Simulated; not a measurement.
**CHAlP (quartet): one geometry, many settings**

Aim: run CHAlP (quartet) at one geometry under a spread of methods and options, and see what each costs and gives.

Method: the settings change from run to run; program: unnamed code, Gaussian basis.

25 further runs of the same task are left out: 8 that didn't finish, 17 set aside as unsound or not needed.

## (1) What is computed

The geometry is a PBE0/def2-TZVP stationary point (not a proven minimum).

4 atoms, charge 0, spin multiplicity 4.

Atoms are counted from 1 here; the program's logs count them from 0.

Bond lengths: Al1–C2 1.871 Å, Al1–P3 2.417 Å, C2–P3 1.736 Å, C2–H4 1.082 Å. Angles: C2–Al1–P3 45.6°, Al1–C2–P3 84.1°, Al1–C2–H4 136.4°, P3–C2–H4 139.5°, Al1–P3–C2 50.3°.

## (2) CCSD(T)/cc-pVDZ

Input file in.yaml:

```yaml
crystal:
  periodic: [false, false, false]
  atoms:
    - {symbol: Al, position_ang: [0.000000, -0.253363, 1.296835]}
    - {symbol: C, position_ang: [0.000000, 1.076140, -0.019890]}
    - {symbol: P, position_ang: [0.000000, -0.266821, -1.120624]}
    - {symbol: H, position_ang: [0.000000, 2.158231, -0.041450]}
basis:
  gaussian: {orbitals: cc-pVDZ}
magnetization: {spin_polarized: false, initial_magnetization: 3}
hamiltonian: {xc: {name: B3LYP}}
correlation: {method: ccsd_t, electrons: valence}
scf: {omitted_lower_state_checks: [cluster_reference]}
```

On the command line:

```sh
$ dft run in.yaml --threads 1 --pin off --events-out ev --progress --plain --max-ram 2393MiB
```

Standard output:

```text
Functional definition: B3LYP
  name "B3LYP"
  cite "Stephens, Devlin, Chabalowski & Frisch, J. Phys. Chem. 98, 11623 (1994) doi:10.1021/j100096a001"
  cite "Becke, Phys. Rev. A 38, 3098 (1988) doi:10.1103/PhysRevA.38.3098"
  cite "Lee, Yang & Parr, Phys. Rev. B 37, 785 (1988) doi:10.1103/PhysRevB.37.785"
  cite "Vosko, Wilk & Nusair, Can. J. Phys. 58, 1200 (1980) doi:10.1139/p80-159"
  parameter a0 = 0.2
  parameter ax = 0.72
  parameter ac = 0.81
  exchange = (1 - a0 - ax)*slater_x + ax*b88_x + a0*exact_x
  correlation = (1 - ac)*vwn_rpa_c + ac*lyp_c
these checks for a lower state are left out or cut short: cluster_reference
551 factors; integrals over basis functions are off by at most 9.8e-4 eV
mean field evaluation 1: about -16925.6288 eV, gradient 5.5e1 eV
mean field evaluation 2: about -16925.7260 eV, gradient 5.5e1 eV
mean field evaluation 4: about -16933.4780 eV, gradient 1.9e1 eV
mean field evaluation 8: about -16935.6428 eV, gradient 1.0e0 eV
mean field evaluation 16: about -16935.6580 eV, gradient 1.7e-3 eV
mean field evaluation 32: about -16935.6416 eV, gradient 9.6e-1 eV
mean field evaluation 64: about -16931.8327 eV, gradient 5.2e0 eV
mean field -16935.65795970 eV, -622.3739506176 hartree, gradient 8.8e-7 eV, S^2 3.750000; 5 other end points of the search recorded, 0 dependent functions left out
11 core orbitals not correlated: weight in the atoms' cores, before any rotation towards them, 1.000 or more for the frozen orbitals, at most 0.000 for the correlated occupied ones
reference -16896.99313688 eV, -620.9530445869 hartree; 8, 5 occupied and 36, 39 virtual orbitals, 551 factors
second order -8.07030684 eV of doubles, -0.37541342 eV of singles
cycle   1  -8.25297057 eV  change    1.9e-1 eV  update   1.0e-1
cycle   2  -8.55694460 eV  change   -3.0e-1 eV  update   3.4e-2
cycle   3  -8.63215248 eV  change   -7.5e-2 eV  update   1.6e-2
cycle   4  -8.63622636 eV  change   -4.1e-3 eV  update   6.4e-3
cycle   5  -8.63688835 eV  change   -6.6e-4 eV  update   4.7e-3
cycle   6  -8.63569259 eV  change    1.2e-3 eV  update   3.0e-3
cycle   7  -8.63577658 eV  change   -8.4e-5 eV  update   2.1e-3
cycle   8  -8.63601816 eV  change   -2.4e-4 eV  update   1.1e-3
cycle   9  -8.63567473 eV  change    3.4e-4 eV  update   5.0e-4
cycle  10  -8.63569271 eV  change   -1.8e-5 eV  update   1.9e-4
cycle  11  -8.63577843 eV  change   -8.6e-5 eV  update   1.1e-4
cycle  12  -8.63572990 eV  change    4.9e-5 eV  update   4.0e-5
cycle  13  -8.63576185 eV  change   -3.2e-5 eV  update   1.5e-5
cycle  14  -8.63574785 eV  change    1.4e-5 eV  update   7.1e-6
perturbative correction -0.48158781 eV, -0.0176980255 hartree
Total energy: -16906.11047253 eV, -621.2881004922 hartree
Checks for a lower state left out: cluster_reference
```

Wall time 12 s (1 thread of Intel Xeon at 2.50GHz, shared host).

From the report: correlation -9.1173 eV; T1 0.022; largest double amplitude 0.06. The orbitals are Kohn-Sham ones, so correlation energy and T1 don't compare with those on Hartree-Fock orbitals.

## (3) CCSDT(Q) on UHF/STO-3G

Input file in.yaml:

```yaml
crystal:
  periodic: [false, false, false]
  atoms:
    - {symbol: Al, position_ang: [0.000000, -0.253363, 1.296835]}
    - {symbol: C, position_ang: [0.000000, 1.076140, -0.019890]}
    - {symbol: P, position_ang: [0.000000, -0.266821, -1.120624]}
    - {symbol: H, position_ang: [0.000000, 2.158231, -0.041450]}
basis:
  gaussian: {orbitals: STO-3G}
magnetization: {spin_polarized: true, initial_magnetization: 3}
correlation: {method: ccsdt_q, electrons: outside_noble_gas}
output: {forces: true}
```

Launched as before.

Standard output:

```text
Functional definition: HF
  name "HF"
  cite "Fock, Z. Phys. 61, 126 (1930) doi:10.1007/BF01340294"
  parent pbe
  exchange = exact_x
  correlation = 0
430 factors; integrals over basis functions are off by at most 2.6e-8 eV
mean field evaluation 1: about -16697.9334 eV, gradient 1.3e1 eV
mean field evaluation 2: about -16697.9788 eV, gradient 1.3e1 eV
mean field evaluation 4: about -16699.7113 eV, gradient 1.8e0 eV
mean field evaluation 8: about -16699.7708 eV, gradient 2.2e-3 eV
mean field evaluation 16: about -16699.8826 eV, gradient 1.2e0 eV
mean field evaluation 32: about -16699.7303 eV, gradient 1.1e-1 eV
mean field evaluation 64: about -16698.0795 eV, gradient 8.7e0 eV
mean field evaluation 96: about -16699.5937 eV, gradient 2.9e0 eV
mean field evaluation 128: about -16700.0074 eV, gradient 1.7e-2 eV
mean field evaluation 160: about -16698.8477 eV, gradient 1.6e0 eV
mean field evaluation 192: about -16697.8529 eV, gradient 8.3e-4 eV
mean field evaluation 224: about -16698.8448 eV, gradient 2.5e-3 eV
mean field evaluation 256: about -16699.9559 eV, gradient 5.8e-1 eV
mean field evaluation 288: about -16697.6745 eV, gradient 1.5e0 eV
mean field evaluation 320: about -16694.8533 eV, gradient 2.4e0 eV
mean field evaluation 352: about -16696.2142 eV, gradient 9.0e-3 eV
mean field evaluation 384: about -16698.7802 eV, gradient 2.1e0 eV
mean field evaluation 416: about -16696.2353 eV, gradient 4.1e-1 eV
mean field -16700.00881207 eV, -613.7140041712 hartree, gradient 3.5e-6 eV, S^2 3.818404; 15 other end points of the search recorded, 0 dependent functions left out
determinant -16700.00881207 eV, -613.7140041712 hartree, with singles and doubles -16702.71149757 eV, -613.8133260312 hartree
determinant -16700.00742347 eV, -613.7139531411 hartree, with singles and doubles -16702.68858644 eV, -613.8124840628 hartree
determinant -16699.77007119 eV, -613.7052306055 hartree, with singles and doubles -16703.38293424 eV, -613.8380008737 hartree
determinant -16698.84478923 eV, -613.6712271208 hartree, with singles and doubles -16701.77701301 eV, -613.7789843569 hartree
determinant -16697.85293975 eV, -613.6347773247 hartree, with singles and doubles -16703.13943060 eV, -613.8290522800 hartree
determinant -16700.00881207 eV, -613.7140041712 hartree, with singles and doubles -16702.69085919 eV, -613.8125675848 hartree
determinant -16699.77007119 eV, -613.7052306055 hartree, with singles and doubles -16703.39868811 eV, -613.8385798179 hartree
determinant -16697.85293975 eV, -613.6347773247 hartree, with singles and doubles -16703.43476194 eV, -613.8399055065 hartree
11 core orbitals not correlated: weight in the atoms' cores, before any rotation towards them, 1.000 or more for the frozen orbitals, at most 0.000 for the correlated occupied ones
reference -16699.77007119 eV, -613.7052306055 hartree; 8, 5 occupied and 5, 8 virtual orbitals, 430 factors
second order -2.65848195 eV of doubles, -0.00000000 eV of singles
cycle   1  -3.08405832 eV  change   -4.3e-1 eV  update   1.1e-1
cycle   2  -3.44264042 eV  change   -3.6e-1 eV  update   5.8e-2
cycle   3  -3.69632173 eV  change   -2.5e-1 eV  update   4.4e-2
cycle   4  -3.74254475 eV  change   -4.6e-2 eV  update   2.5e-2
cycle   5  -3.78367122 eV  change   -4.1e-2 eV  update   1.7e-2
cycle   6  -3.81200171 eV  change   -2.8e-2 eV  update   1.2e-2
cycle   7  -3.81898805 eV  change   -7.0e-3 eV  update   8.0e-3
cycle   8  -3.82297313 eV  change   -4.0e-3 eV  update   4.8e-3
cycle   9  -3.83008851 eV  change   -7.1e-3 eV  update   2.6e-3
cycle  10  -3.82825729 eV  change    1.8e-3 eV  update   1.5e-3
cycle  11  -3.82852677 eV  change   -2.7e-4 eV  update   8.6e-4
cycle  12  -3.82818994 eV  change    3.4e-4 eV  update   4.2e-4
cycle  13  -3.82841894 eV  change   -2.3e-4 eV  update   2.1e-4
cycle  14  -3.82856739 eV  change   -1.5e-4 eV  update   9.3e-5
cycle  15  -3.82855696 eV  change    1.0e-5 eV  update   5.1e-5
cycle  16  -3.82849724 eV  change    6.0e-5 eV  update   2.7e-5
cycle  17  -3.82846981 eV  change    2.7e-5 eV  update   1.5e-5
cycle  18  -3.82846136 eV  change    8.4e-6 eV  update   8.7e-6
cycle  19  -3.82846599 eV  change   -4.6e-6 eV  update   5.1e-6
cycle  20  -3.82847487 eV  change   -8.9e-6 eV  update   2.9e-6
cycle  21  -3.82847802 eV  change   -3.2e-6 eV  update   1.5e-6
cycle  22  -3.82847874 eV  change   -7.1e-7 eV  update   8.0e-7
perturbative correction -0.02290254 eV, -0.0008416528 hartree
the calculation of the forces begins
Total energy: -16703.62145247 eV, -613.8467662569 hartree
Atom 0 at     0.000000    -0.253363     1.296835 Å, force     0.000000     0.902626    -1.176413 eV/Å
Atom 1 at     0.000000     1.076140    -0.019890 Å, force    -0.000000    -0.902053     1.846849 eV/Å
Atom 2 at     0.000000    -0.266821    -1.120624 Å, force     0.000000    -0.850723    -0.522887 eV/Å
Atom 3 at     0.000000     2.158231    -0.041450 Å, force    -0.000000     0.850150    -0.147549 eV/Å
Dipole moment:     0.000000    -0.253821     0.550407 e Å
```

Wall time 33 s (1 thread of Intel Xeon at 2.50GHz, shared host); peak memory 0.28 GiB.

From the report: ⟨S²⟩ of the determinant 3.817 (pure quartet: 3.75); correlation -3.8514 eV; T1 0.063; largest double amplitude 0.11.

## (4) BCCD on ROHF/STO-3G

in.yaml, as its differences from that of step 3:

```diff
@@ -9,4 +9,7 @@
   gaussian: {orbitals: STO-3G}
-magnetization: {spin_polarized: true, initial_magnetization: 3}
-correlation: {method: ccsdt_q, electrons: outside_noble_gas}
+magnetization: {spin_polarized: false, initial_magnetization: 3}
+hamiltonian: {pseudopotentials: {relativity: none}}
+correlation: {method: bccd, electrons: outside_noble_gas}
+accuracy: high
+scf: {lower_state_search: off}
 output: {forces: true}
```

Launched as before.

Standard output:

```text
Functional definition: HF
  name "HF"
  cite "Fock, Z. Phys. 61, 126 (1930) doi:10.1007/BF01340294"
  parent pbe
  exchange = exact_x
  correlation = 0
these checks for a lower state are left out or cut short: starts, cluster_reference, orbital_swaps, neighbouring_geometries, increment
447 factors; integrals over basis functions are off by at most 2.5e-9 eV
mean field evaluation 1: about -16698.0559 eV, gradient 1.4e1 eV
mean field evaluation 2: about -16698.1089 eV, gradient 1.4e1 eV
mean field evaluation 4: about -16699.3946 eV, gradient 2.8e0 eV
mean field evaluation 8: about -16699.4546 eV, gradient 1.7e-1 eV
mean field evaluation 16: about -16699.4548 eV, gradient 2.2e-8 eV
mean field -16699.45476431 eV, -613.6936432914 hartree, gradient 2.2e-8 eV, S^2 3.750000; 0 other end points of the search recorded, 0 dependent functions left out
11 core orbitals not correlated: weight in the atoms' cores, before any rotation towards them, 1.000 or more for the frozen orbitals, at most 0.000 for the correlated occupied ones
reference -16699.45476431 eV, -613.6936432914 hartree; 8, 5 occupied and 5, 8 virtual orbitals, 447 factors
second order -3.02161785 eV of doubles, -0.14130309 eV of singles
cycle   1  -3.52774551 eV  change   -3.6e-1 eV  update   1.1e-1
cycle   2  -3.78145121 eV  change   -2.5e-1 eV  update   4.7e-2
cycle   3  -3.89246656 eV  change   -1.1e-1 eV  update   3.4e-2
cycle   4  -3.89402273 eV  change   -1.6e-3 eV  update   1.8e-2
cycle   5  -3.90442867 eV  change   -1.0e-2 eV  update   1.3e-2
cycle   6  -3.90598919 eV  change   -1.6e-3 eV  update   9.6e-3
cycle   7  -3.90148680 eV  change    4.5e-3 eV  update   6.1e-3
cycle   8  -3.90081228 eV  change    6.7e-4 eV  update   3.5e-3
cycle   9  -3.89954612 eV  change    1.3e-3 eV  update   1.4e-3
cycle  10  -3.89956198 eV  change   -1.6e-5 eV  update   6.0e-4
cycle  11  -3.89936559 eV  change    2.0e-4 eV  update   2.6e-4
cycle  12  -3.89949361 eV  change   -1.3e-4 eV  update   1.1e-4
cycle  13  -3.89952682 eV  change   -3.3e-5 eV  update   4.5e-5
cycle  14  -3.89948616 eV  change    4.1e-5 eV  update   2.0e-5
cycle  15  -3.89948674 eV  change   -5.8e-7 eV  update   9.6e-6
cycle  16  -3.89947927 eV  change    7.5e-6 eV  update   5.3e-6
cycle  17  -3.89947959 eV  change   -3.2e-7 eV  update   2.6e-6
cycle  18  -3.89948047 eV  change   -8.7e-7 eV  update   1.1e-6
cycle  19  -3.89948024 eV  change    2.3e-7 eV  update   5.6e-7
cycle  20  -3.89948011 eV  change    1.3e-7 eV  update   3.0e-7
cycle  21  -3.89948031 eV  change   -2.0e-7 eV  update   1.6e-7
cycle  22  -3.89948043 eV  change   -1.3e-7 eV  update   9.1e-8
cycle  23  -3.89948049 eV  change   -5.8e-8 eV  update   7.2e-8
cycle  24  -3.89948058 eV  change   -8.7e-8 eV  update   4.2e-8
cycle  25  -3.89948021 eV  change    3.7e-7 eV  update   1.2e-7
cycle  26  -3.89948019 eV  change    2.1e-8 eV  update   4.9e-8
cycle  27  -3.89948013 eV  change    5.4e-8 eV  update   2.3e-8
cycle  28  -3.89948013 eV  change    7.1e-9 eV  update   1.3e-8
cycle  29  -3.89948012 eV  change    5.1e-9 eV  update   6.2e-9
cycle  30  -3.89948012 eV  change   9.8e-10 eV  update   2.7e-9
cycle  31  -3.89948012 eV  change   7.6e-10 eV  update   1.0e-9
the calculation of the forces begins
Total energy: -16703.35424443 eV, -613.8369465427 hartree
Atom 0 at     0.000000    -0.253363     1.296835 Å, force     0.000000     1.113686    -1.499388 eV/Å
Atom 1 at     0.000000     1.076140    -0.019890 Å, force    -0.000000    -1.054765     2.009299 eV/Å
Atom 2 at     0.000000    -0.266821    -1.120624 Å, force     0.000000    -0.864938    -0.395636 eV/Å
Atom 3 at     0.000000     2.158231    -0.041450 Å, force     0.000000     0.806017    -0.114275 eV/Å
Dipole moment:    -0.000000    -0.257727     0.590527 e Å
Checks for a lower state left out: starts, cluster_reference, orbital_swaps, neighbouring_geometries, increment
```

It took 2.4 s on 1 thread of Intel Xeon at 2.50GHz, shared host.

From the report: correlation -3.8995 eV; largest double amplitude 0.10.

[end of part 1 of 2]
